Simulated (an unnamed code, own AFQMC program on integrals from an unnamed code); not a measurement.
# BN+ (doublet): quantum Monte Carlo beside coupled cluster at distance B1–N2 = 2.728 Å, 6-31G

How near does AFQMC come to the top of the ladder for BN+ (doublet)?

The runs use the unnamed code, Gaussian basis, and an in-house AFQMC program on its integrals; all values are calculated; 6-31G, frozen cores.

To be run: Full CI; PBE (unrestricted); r2SCAN (unrestricted); PBE0 (unrestricted); B3LYP (unrestricted); wB97M-V (unrestricted); B2PLYP (unrestricted); CCSD(T) on UHF; Full CI in the symmetry of the determinant; CCSDT(Q) on UHF; CCSDTQ on UHF; Phaseless AFQMC, CISD trial on UHF; Phaseless AFQMC, single-determinant trial on UHF; Free-projection AFQMC, CISD trial on UHF; Free-projection AFQMC, CID trial on UHF; CCSD(T) on ROHF; Full CI; Full CI (quartet); CCSDT(Q) on ROHF; CCSDTQ on ROHF; Phaseless AFQMC, CISD trial on ROHF; Phaseless AFQMC, single-determinant trial on ROHF; Free-projection AFQMC, CISD trial on ROHF; Free-projection AFQMC, CID trial on ROHF.

12 further runs of the same task are left out: 1 for a known fault of the program, 11 that didn't finish.

## Step 1: What is computed

The geometry derives from a PBE0/def2-TZVP stationary point (not a proven minimum). One bond is set to the value named and the two fragments are kept rigid.

2 atoms, charge 1, spin multiplicity 2.

Atoms are counted from 1 here; the program's logs count them from 0.

No contacts short enough for the rule that draws bonds.

## Step 2: Full CI

File in.yaml:

```yaml
crystal:
  periodic: [false, false, false]
  atoms:
    - {symbol: B, position_ang: [0.000000, 0.000000, 0.000000]}
    - {symbol: N, position_ang: [0.000000, 0.000000, 2.728000]}
basis:
  gaussian: {orbitals: 6-31G}
total_charge: 1
magnetization: {spin_polarized: false, initial_magnetization: 1}
correlation: {method: fci, electrons: outside_noble_gas}
```

Started as:

```console
> dft run in.yaml --threads 1 --pin off --events-out ev --progress --plain --max-ram 16896MiB --backend cuda --devices 0, --max-vram 18GiB
```

Standard output, cut to the lines that bear on the results:

```text
Functional definition: HF
  name "HF"
  cite "Fock, Z. Phys. 61, 126 (1930) doi:10.1007/BF01340294"
  parent pbe
[...]
398 factors; integrals over basis functions are off by at most 7.4e-8 eV
[...]
mean field -2135.93192806 eV, -78.4940505696 hartree, gradient 1.3e-6 eV, S^2 0.750000; 18 other end points of the search recorded, 0 dependent functions left out
[...]
determinant -2135.93192806 eV, -78.4940505696 hartree, with singles and doubles -2139.27948415 eV, -78.6170709868 hartree
determinant -2135.51499864 eV, -78.4787286958 hartree, with singles and doubles -2138.79638193 eV, -78.5993173078 hartree
determinant -2135.22831472 eV, -78.4681932562 hartree, with singles and doubles -2138.48548229 eV, -78.5878919567 hartree
determinant -2135.93192806 eV, -78.4940505696 hartree, with singles and doubles -2139.31655513 eV, -78.6184333202 hartree
determinant -2135.51499864 eV, -78.4787286958 hartree, with singles and doubles -2138.94018284 eV, -78.6046018935 hartree
unrestricted determinant -2137.52517064 eV, -78.5526011544 hartree, S^2 1.8358
2 core orbitals not correlated: weight in the atoms' cores, before any rotation towards them, 1.000 or more for the frozen orbitals, at most 0.000 for the correlated occupied ones
reference -2135.93192806 eV, -78.4940505696 hartree; 4, 3 occupied and 12, 13 virtual orbitals, 398 factors
state -2139.42804468 eV, -78.6225304857 hartree
Total energy: -2139.42804468 eV, -78.6225304857 hartree
```

Run time: 13 s. Hardware: 1 × NVIDIA H100 80GB HBM3 with 1 thread of AMD EPYC 7R13 (Zen 3), shared host; peak host memory 1.5 GiB.

From the report: 254,800 determinants, symmetry B1.

## Step 3: PBE (unrestricted)

File in.yaml:

```yaml
crystal:
  periodic: [false, false, false]
  atoms:
    - {symbol: B, position_ang: [0.000000, 0.000000, 0.000000]}
    - {symbol: N, position_ang: [0.000000, 0.000000, 2.728000]}
basis:
  gaussian: {orbitals: 6-31G}
total_charge: 1
magnetization: {spin_polarized: true, initial_magnetization: 1}
hamiltonian: {xc: {name: PBE}}
output: {orbitals: {seedname: orbitals}}
```

Started as:

```console
> dft run in.yaml --threads 1 --pin off --events-out ev --progress --plain --max-ram 5632MiB --backend cpu
```

Standard output, cut to the lines that bear on the results:

```text
Functional definition: PBE
  name "PBE"
  cite "Perdew, Burke & Ernzerhof, Phys. Rev. Lett. 77, 3865 (1996) doi:10.1103/PhysRevLett.77.3865"
  parent pbe
[...]
258 factors; integrals over basis functions are off by at most 2.1e-4 eV
[...]
mean field -2143.78036920 eV, -78.7824754614 hartree, gradient 1.5e-6 eV, S^2 1.757149; 9 other end points of the search recorded, 0 dependent functions left out
reference -2143.78038543 eV, -78.7824760579 hartree; 6, 5 occupied and 12, 13 virtual orbitals, 258 factors
Total energy: -2143.78038543 eV, -78.7824760579 hartree
```

Run time: 1.5 s. Hardware: 1 thread of AMD EPYC 7R13 (Zen 3), shared host; peak memory 1.5 GiB.

From the report: ⟨S²⟩ of the determinant 1.757 (pure doublet: 0.75). The determinant is far from a pure spin state, so its energy mixes those of several spin states (harmless only where they are near-degenerate, as at dissociation).

## Step 4: r2SCAN (unrestricted)

in.yaml: that of step 3 with these lines changed.

```diff
@@ -9,3 +9,2 @@
 magnetization: {spin_polarized: true, initial_magnetization: 1}
-hamiltonian: {xc: {name: PBE}}
-output: {orbitals: {seedname: orbitals}}
+hamiltonian: {xc: {name: r2SCAN}}
```

Same command.

Standard output, cut to the lines that bear on the results:

```text
Functional definition: r2SCAN
  name "r2SCAN"
  cite "Furness, Kaplan, Ning, Perdew & Sun, J. Phys. Chem. Lett. 11, 8208 (2020) doi:10.1021/acs.jpclett.0c02405"
  cite "Furness, Kaplan, Ning, Perdew & Sun, J. Phys. Chem. Lett. 11, 9248 (2020) doi:10.1021/acs.jpclett.0c03077"
  parent r2scan
[...]
258 factors; integrals over basis functions are off by at most 2.1e-4 eV
[...]
mean field -2145.41815287 eV, -78.8426629014 hartree, gradient 7.5e-7 eV, S^2 1.776430; 7 other end points of the search recorded, 0 dependent functions left out
reference -2145.41815803 eV, -78.8426630910 hartree; 6, 5 occupied and 12, 13 virtual orbitals, 258 factors
Total energy: -2145.41815803 eV, -78.8426630910 hartree
```

Run time: 2.7 s. Hardware: 1 thread of AMD EPYC 7R13 (Zen 3), shared host; peak memory 1.5 GiB.

From the report: ⟨S²⟩ of the determinant 1.776 (pure doublet: 0.75). The determinant is far from a pure spin state, so its energy mixes those of several spin states (harmless only where they are near-degenerate, as at dissociation).

## Step 5: PBE0 (unrestricted)

in.yaml: that of step 4 with these lines changed.

```diff
@@ -9,2 +9,3 @@
 magnetization: {spin_polarized: true, initial_magnetization: 1}
-hamiltonian: {xc: {name: r2SCAN}}
+hamiltonian: {xc: {name: PBE0}}
+output: {orbitals: {seedname: orbitals}}
```

Launched as before.

Standard output, cut to the lines that bear on the results:

```text
Functional definition: PBE0
  name "PBE0"
  cite "Adamo & Barone, J. Chem. Phys. 110, 6158 (1999) doi:10.1063/1.478522"
  cite "Perdew, Burke & Ernzerhof, Phys. Rev. Lett. 77, 3865 (1996) doi:10.1103/PhysRevLett.77.3865"
  parent pbe
[...]
258 factors; integrals over basis functions are off by at most 2.1e-4 eV
[...]
mean field -2144.04722281 eV, -78.7922821509 hartree, gradient 1.9e-6 eV, S^2 1.765403; 6 other end points of the search recorded, 0 dependent functions left out
reference -2144.04723532 eV, -78.7922826105 hartree; 6, 5 occupied and 12, 13 virtual orbitals, 258 factors
Total energy: -2144.04723532 eV, -78.7922826105 hartree
```

Run time: 1.3 s. Hardware: 1 thread of AMD EPYC 7R13 (Zen 3), shared host; peak memory 1.5 GiB.

From the report: ⟨S²⟩ of the determinant 1.765 (pure doublet: 0.75). The determinant is far from a pure spin state, so its energy mixes those of several spin states (harmless only where they are near-degenerate, as at dissociation).

## Step 6: B3LYP (unrestricted)

in.yaml: that of step 5 with these lines changed.

```diff
@@ -9,3 +9,2 @@
 magnetization: {spin_polarized: true, initial_magnetization: 1}
-hamiltonian: {xc: {name: PBE0}}
-output: {orbitals: {seedname: orbitals}}
+hamiltonian: {xc: {name: B3LYP}}
```

Same command.

Standard output, cut to the lines that bear on the results:

```text
Functional definition: B3LYP
  name "B3LYP"
  cite "Stephens, Devlin, Chabalowski & Frisch, J. Phys. Chem. 98, 11623 (1994) doi:10.1021/j100096a001"
  cite "Becke, Phys. Rev. A 38, 3098 (1988) doi:10.1103/PhysRevA.38.3098"
  cite "Lee, Yang & Parr, Phys. Rev. B 37, 785 (1988) doi:10.1103/PhysRevB.37.785"
  cite "Vosko, Wilk & Nusair, Can. J. Phys. 58, 1200 (1980) doi:10.1139/p80-159"
[...]
258 factors; integrals over basis functions are off by at most 2.1e-4 eV
[...]
mean field -2146.93173078 eV, -78.8982858637 hartree, gradient 1.7e-6 eV, S^2 1.762804; 5 other end points of the search recorded, 0 dependent functions left out
reference -2146.93186485 eV, -78.8982907907 hartree; 6, 5 occupied and 12, 13 virtual orbitals, 258 factors
Total energy: -2146.93186485 eV, -78.8982907907 hartree
```

Run time: 1.1 s. Hardware: 1 thread of AMD EPYC 7R13 (Zen 3), shared host; peak memory 1.5 GiB.

From the report: ⟨S²⟩ of the determinant 1.763 (pure doublet: 0.75). The determinant is far from a pure spin state, so its energy mixes those of several spin states (harmless only where they are near-degenerate, as at dissociation).

## Step 7: wB97M-V (unrestricted)

in.yaml: that of step 6 with these lines changed.

```diff
@@ -9,2 +9,3 @@
 magnetization: {spin_polarized: true, initial_magnetization: 1}
-hamiltonian: {xc: {name: B3LYP}}
+hamiltonian: {xc: {name: wB97M-V}}
+output: {orbitals: {seedname: orbitals}}
```

Same command.

Standard output, cut to the lines that bear on the results:

```text
Functional definition: wB97M-V
  name "wB97M-V"
  cite "Mardirossian & Head-Gordon, J. Chem. Phys. 144, 214110 (2016) doi:10.1063/1.4952647"
  cite "Becke, J. Chem. Phys. 107, 8554 (1997) doi:10.1063/1.475007"
  cite "Vydrov & Van Voorhis, J. Chem. Phys. 133, 244103 (2010) doi:10.1063/1.3521275"
  # Of w^i u^j: cxij and so on, Table III.
[...]
  gx(w, u) = 1 - cx + cx01*u + cx10*w
[...]
258 factors; integrals over basis functions are off by at most 2.1e-4 eV
78 factors; integrals over basis functions are off by at most 1.1e-5 eV
[...]
mean field -2146.19131723 eV, -78.8710761674 hartree, gradient 3.6e-6 eV, S^2 1.755809; 5 other end points of the search recorded, 0 dependent functions left out
reference -2146.19133802 eV, -78.8710769315 hartree; 6, 5 occupied and 12, 13 virtual orbitals, 258 factors
Total energy: -2146.19133802 eV, -78.8710769315 hartree
```

It took 4.9 s on 1 thread of AMD EPYC 7R13 (Zen 3), shared host; peak memory 1.5 GiB.

From the report: ⟨S²⟩ of the determinant 1.756 (pure doublet: 0.75). The determinant is far from a pure spin state, so its energy mixes those of several spin states (harmless only where they are near-degenerate, as at dissociation).

## Step 8: B2PLYP (unrestricted)

in.yaml: that of step 7 with these lines changed.

```diff
@@ -9,3 +9,3 @@
 magnetization: {spin_polarized: true, initial_magnetization: 1}
-hamiltonian: {xc: {name: wB97M-V}}
-output: {orbitals: {seedname: orbitals}}
+hamiltonian: {xc: {name: B2PLYP}}
+correlation: {electrons: outside_noble_gas}
```

Same command.

Standard output, cut to the lines that bear on the results:

```text
Functional definition: B2PLYP
  name "B2PLYP"
  cite "Grimme, J. Chem. Phys. 124, 034108 (2006) doi:10.1063/1.2148954"
  cite "Becke, Phys. Rev. A 38, 3098 (1988) doi:10.1103/PhysRevA.38.3098"
  cite "Lee, Yang & Parr, Phys. Rev. B 37, 785 (1988) doi:10.1103/PhysRevB.37.785"
[...]
258 factors; integrals over basis functions are off by at most 2.1e-4 eV
[...]
mean field -2143.88922143 eV, -78.7864757072 hartree, gradient 1.4e-6 eV, S^2 1.778358; 11 other end points of the search recorded, 0 dependent functions left out
2 core orbitals not correlated: weight in the atoms' cores, before any rotation towards them, 1.000 or more for the frozen orbitals, at most 0.000 for the correlated occupied ones
reference -2143.88930929 eV, -78.7864789361 hartree; 4, 3 occupied and 12, 13 virtual orbitals, 258 factors
second order -2.28735364 eV of doubles, -0.00000000 eV of singles
Total energy: -2144.50689477 eV, -78.8091747840 hartree
```

Wall time 1.5 s (1 thread of AMD EPYC 7R13 (Zen 3), shared host); peak memory 1.5 GiB.

From the report: ⟨S²⟩ of the determinant 1.778 (pure doublet: 0.75). The determinant is far from a pure spin state, so its energy mixes those of several spin states (harmless only where they are near-degenerate, as at dissociation).

## Step 9: CCSD(T) on UHF

in.yaml: that of step 8 with these lines changed.

```diff
@@ -9,3 +9,2 @@
 magnetization: {spin_polarized: true, initial_magnetization: 1}
-hamiltonian: {xc: {name: B2PLYP}}
-correlation: {electrons: outside_noble_gas}
+correlation: {method: ccsd_t, electrons: outside_noble_gas, hamiltonian_folder: ham}
```

Started as:

```console
> dft run in.yaml --threads 1 --pin off --events-out ev --progress --plain --max-ram 16896MiB --backend cuda --devices 0, --max-vram 18GiB
```

Standard output, cut to the lines that bear on the results:

```text
Functional definition: HF
  name "HF"
  cite "Fock, Z. Phys. 61, 126 (1930) doi:10.1007/BF01340294"
  parent pbe
[...]
258 factors; integrals over basis functions are off by at most 2.1e-4 eV
[...]
mean field -2137.52515006 eV, -78.5526003980 hartree, gradient 3.2e-6 eV, S^2 1.835766; 23 other end points of the search recorded, 0 dependent functions left out
determinant -2137.52515006 eV, -78.5526003980 hartree, with singles and doubles -2140.65979597 eV, -78.6677965104 hartree
[...]
second order -1.64917305 eV of doubles, -0.00000000 eV of singles
cycle   1  -2.23124228 eV  change   -5.8e-1 eV  update   9.0e-2
[...]
cycle  22  -4.15611757 eV  change    3.4e-6 eV  update   4.0e-6
perturbative correction -0.50915952 eV, -0.0187112673 hartree
WARN: the results are in doubt because among natural orbitals full CI differs from the method by +2.767 eV
Total energy: -2142.11327432 eV, -78.7212108546 hartree
In doubt: among natural orbitals full CI differs from the method by +2.767 eV
```

Wall time 19 s (1 × NVIDIA H100 80GB HBM3 with 1 thread of AMD EPYC 7R13 (Zen 3), shared host); peak host memory 1.5 GiB.

From the report: ⟨S²⟩ of the determinant 1.812 (pure doublet: 0.75); correlation -4.6653 eV; T1 0.035; largest double amplitude 0.77. The determinant is far from a pure spin state, so its energy mixes those of several spin states (harmless only where they are near-degenerate, as at dissociation). The program marks this result as in doubt; its last lines say why.

This run also writes the integrals to the folder ham.

## Step 10: Full CI in the symmetry of the determinant

File in.yaml:

```yaml
crystal:
  periodic: [false, false, false]
  atoms:
    - {symbol: B, position_ang: [0.000000, 0.000000, 0.000000]}
    - {symbol: N, position_ang: [0.000000, 0.000000, 2.728000]}
basis:
  gaussian: {orbitals: 6-31G, occupation: {up: {"A1": 5, "B2": 1}, down: {"A1": 4, "B1": 1}}}
total_charge: 1
magnetization: {spin_polarized: false, initial_magnetization: 1}
correlation: {method: fci, electrons: outside_noble_gas}
```

Same command.

Standard output:

```text
Functional definition: HF
  name "HF"
  cite "Fock, Z. Phys. 61, 126 (1930) doi:10.1007/BF01340294"
  parent pbe
  exchange = exact_x
  correlation = 0
398 factors; integrals over basis functions are off by at most 7.4e-8 eV
Error: restricted open-shell determinants cannot hold 0 alpha and 1 beta electrons in irrep 1 (counted from 0)
```

Wall time 1.2 s (1 × NVIDIA H100 80GB HBM3 with 1 thread of AMD EPYC 7R13 (Zen 3), shared host); peak host memory 1.5 GiB.

The run was refused; it gives no energy for the table.

[end of part 1 of 3]
